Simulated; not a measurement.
Ca (fcc (Cu type), Fm-3m) is relaxed with DFT-PBE+D3(BJ) with PAW potentials. What lattice parameters of the conventional cell result?

a = 5.435 Å.

Measured, for comparison: a (Å) 5.553 [static lattice; 0 K; as given in Gábor I. Csonka, John P. Perdew, Adrienn Ruzsinszky et al., Physical Review B (2009), arXiv:0903.4037] against 5.435. The calculation is for a static lattice.

The PBE+D3(BJ) relaxation kept the symmetry of its start. The pairwise dispersion correction was not fitted to metals.

Potentials: the later of the program's two PAW sets.
